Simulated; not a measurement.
Results of PBE-D4 (plane waves, PAW) for 1T (CdI2-type) ZrS₂.

Numerical settings: plane-wave cutoff 500 eV, 12×12×8 k mesh (along the axes of the cell as run), gaussian smearing 0.02 eV, scalar-relativistic PAW data made under PBE.

Cell (relaxed at this level):

```xyz
3
Lattice="3.6479 0.0000 0.0000 -1.8239 3.1591 0.0000 0.0000 0.0000 5.8214" Properties=species:S:1:pos:R:3 pbc="T T T"
Zr     0.0000     0.0000     0.0000
S      1.8239     1.0530     4.3649
S      0.0000     2.1061     1.4565
```

Problem. Give the computed band gap.

Solution. 
- band gap = 0.79 eV (on the SCF k mesh)

Measured, for comparison: band gap 1.7 eV (temperature not stated, not corrected to a static lattice, fundamental, indirect, our sources range from 1.68 to 1.78; as tabulated in Rybak et al. (2022), arXiv:2210.12074).

Spin–orbit coupling is not included.

Static lattice: no zero-point or thermal effects.

Computing time: roughly 40 core-seconds.

The program is a first-principles code.
